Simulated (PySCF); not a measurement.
# BN (boron nitride) at UPBE/cc-pVTZ

Aim: the energy change on altering one bond length of BN (boron nitride) at UPBE/cc-pVTZ, from 2 runs. The job is set up through a Python script.

The calculation is run with PySCF 2.14.0.

3 further runs of the same task are left out: 3 set aside as unsound or not needed.

## 1. The system as given

BN: 2 atoms, total charge 0, spin state triplet. As SMILES, `B#N`. The coordinates come from a PBE0-D4/def2-TZVP relaxation.

Bond lengths: B1–N2 1.315 Å.

## 2. A single-point energy at UPBE/cc-pVTZ

input.py

```python
# boron nitride
from pyscf import gto, dft

mol = gto.Mole()
mol.atom = [
    ('B', (-0.000000, -0.000000, -0.023520)),
    ('N', (0.000000, 0.000000, 1.291950)),
]
mol.spin = 2
mol.basis = 'cc-pvtz'
mol.verbose = 3
mol.max_memory = 1860
mol.build()

mf = dft.UKS(mol)
mf.xc = 'pbe'
mf.grids.level = 5
mf.conv_tol = 1e-10
mf.kernel()
if not mf.converged:
    mf = mf.newton().run(mf.mo_coeff, mf.mo_occ)

e_final = mf.e_tot
print('E(%s) = %.9f' % ('PBE', e_final))
```

The run is started by

```console
$ OMP_NUM_THREADS=1 python input.py
```

The program printed:

```text
WARN: HOMO -0.231173298233319 >= LUMO -0.312157740655593

converged SCF energy = -79.3340730353773  <S^2> = 2.0036496  2S+1 = 3.0024321
E(PBE) = -79.334073035
```

Run time: 4.8 s. Hardware: 1 thread of Arm Neoverse V2, shared host; peak memory 0.29 GiB.

## 3. The distorted shape, same level

mol.xyz

```xyz
2
BN
B      0.000000     0.000000    -1.602050
N      0.000000     0.000000     1.291950
```

run.py

```python
from pyscf import gto, dft

molecule = gto.M(
    atom='mol.xyz',
    basis='cc-pvtz',
    spin=2,
    verbose=4,
    max_memory=1860,
)

myscf = dft.UKS(molecule)
myscf.xc = 'pbe'
myscf.grids.level = 5
myscf.conv_tol = 1e-10
myscf.kernel()
if not myscf.converged:
    myscf = myscf.newton().run(myscf.mo_coeff, myscf.mo_occ)

energy = myscf.e_tot
print('E(%s) = %.9f' % ('PBE', energy))
```

The run is started by

```console
$ OMP_NUM_THREADS=1 python run.py
```

The program printed:

```text
PySCF version 2.14.0

[INPUT] num. atoms = 2
[INPUT] num. electrons = 12
[INPUT] charge = 0
[INPUT] spin (= nelec alpha-beta = 2S) = 2
[INPUT] symmetry False subgroup None
[INPUT] Mole.unit = angstrom
[INPUT] Symbol           X                Y                Z      unit          X                Y                Z       unit  Magmom
[INPUT]  1 B      0.000000000000   0.000000000000  -1.602050000000 AA    0.000000000000   0.000000000000  -3.027435737859 Bohr   0.0
[INPUT]  2 N      0.000000000000   0.000000000000   1.291950000000 AA    0.000000000000   0.000000000000   2.441431666632 Bohr   0.0

nuclear repulsion = 6.39986260615066
number of shells = 18
number of NR pGTOs = 84
number of NR cGTOs = 60
basis = cc-pvtz
ecp = {}

******** <class 'pyscf.dft.uks.UKS'> ********
method = UKS
initial guess = minao
damping factor = 0
level_shift factor = 0
DIIS = <class 'pyscf.scf.diis.CDIIS'>
diis_start_cycle = 1
diis_space = 8
diis_damp = 0
SCF conv_tol = 1e-10
SCF conv_tol_grad = None
SCF max_cycles = 50
direct_scf = True
direct_scf_tol = 1e-13
number electrons alpha = 7  beta = 5
XC library pyscf.dft.libxc version 7.0.0
    S. Lehtola, C. Steigemann, M. J.T. Oliveira, and M. A.L. Marques.,  SoftwareX 7, 1–5 (2018)
XC functionals = pbe
    J. P. Perdew, K. Burke, and M. Ernzerhof.,  Phys. Rev. Lett. 77, 3865 (1996)
    J. P. Perdew, K. Burke, and M. Ernzerhof.,  Phys. Rev. Lett. 78, 1396 (1997)
    J. P. Perdew, K. Burke, and M. Ernzerhof.,  Phys. Rev. Lett. 77, 3865 (1996)
    J. P. Perdew, K. Burke, and M. Ernzerhof.,  Phys. Rev. Lett. 78, 1396 (1997)
radial grids:
    Treutler-Ahlrichs [JCP 102, 346 (1995); DOI:10.1063/1.469408] (M4) radial grids

becke partition: Becke, JCP 88, 2547 (1988); DOI:10.1063/1.454033
pruning grids: <function nwchem_prune>
grids dens level: 5
symmetrized grids: False
atomic radii adjust function: <function treutler_atomic_radii_adjust>
small_rho_cutoff = 0
Set gradient conv threshold to 1e-05
tot grids = 85272
init E= -78.9907014009954
[... the frontier-level lines of each cycle are left out ...]


cycle= 1 E= -79.0305367028142  delta_E= -0.0398  |g|= 0.267  |ddm|= 0.699



cycle= 2 E= -74.5482123998976  delta_E= 4.48  |g|= 1.75  |ddm|= 1.47
cycle= 3 E= -75.5465264775221  delta_E= -0.998  |g|= 1.32  |ddm|= 0.358
cycle= 4 E= -78.7776718079525  delta_E= -3.23  |g|= 0.673  |ddm|= 1.15



cycle= 5 E= -78.2823270379481  delta_E= 0.495  |g|= 1.05  |ddm|= 0.712
cycle= 6 E= -78.9434225815802  delta_E= -0.661  |g|= 0.498  |ddm|= 0.743
cycle= 7 E= -79.0552333449127  delta_E= -0.112  |g|= 0.331  |ddm|= 0.154
cycle= 8 E= -79.1390985510999  delta_E= -0.0839  |g|= 0.134  |ddm|= 0.191
cycle= 9 E= -79.158307887449  delta_E= -0.0192  |g|= 0.0173  |ddm|= 0.138
cycle= 10 E= -79.1585577055104  delta_E= -0.00025  |g|= 0.00989  |ddm|= 0.0315
cycle= 11 E= -79.1586499245467  delta_E= -9.22e-05  |g|= 0.00825  |ddm|= 0.022
cycle= 12 E= -79.1586815897669  delta_E= -3.17e-05  |g|= 0.00599  |ddm|= 0.00715
cycle= 13 E= -79.1587185989588  delta_E= -3.7e-05  |g|= 0.000337  |ddm|= 0.00651
cycle= 14 E= -79.1587186744287  delta_E= -7.55e-08  |g|= 9.19e-05  |ddm|= 0.000383
cycle= 15 E= -79.1587186832187  delta_E= -8.79e-09  |g|= 1.25e-05  |ddm|= 0.000112
cycle= 16 E= -79.1587186833899  delta_E= -1.71e-10  |g|= 4.64e-06  |ddm|= 1.94e-05
cycle= 17 E= -79.1587186834079  delta_E= -1.8e-11  |g|= 8.4e-07  |ddm|= 5.67e-06
Extra cycle  E= -79.1587186834027  delta_E= 5.14e-12  |g|= 2.54e-06  |ddm|= 3.44e-06
converged SCF energy = -79.1587186834027  <S^2> = 2.5541591  2S+1 = 3.3491247
E(PBE) = -79.158718683
```

Wall time 6.3 s (1 thread of Arm Neoverse V2, shared host); peak memory 0.29 GiB.

## 4. What came out

At UPBE/cc-pVTZ:

```
                                                         quantity         value
                                        first shape: total energy  -79.33407 Eh
                                       first shape: dipole moment        1.76 D
                  first shape: HOMO energy (highest over α and β)      -7.38 eV
                   first shape: LUMO energy (lowest over α and β)      -6.72 eV
                                                first shape: ⟨S²⟩         2.004
                                    distorted shape: total energy  -79.15872 Eh
                                   distorted shape: dipole moment        1.99 D
              distorted shape: HOMO energy (highest over α and β)      -4.99 eV
               distorted shape: LUMO energy (lowest over α and β)      -4.28 eV
                                            distorted shape: ⟨S²⟩         2.554
energy change with the B1–N2 bond stretched from 1.315 to 2.894 Å      4.772 eV
```

With the B1–N2 bond stretched from 1.315 to 2.894 Å the energy rises by 4.77 eV (110 kcal/mol). The first shape isn't relaxed at this level, so the change isn't measured from a minimum. ⟨S²⟩ (distorted shape) is 2.55 where a pure triplet has 2.00: the reference is spin-contaminated.
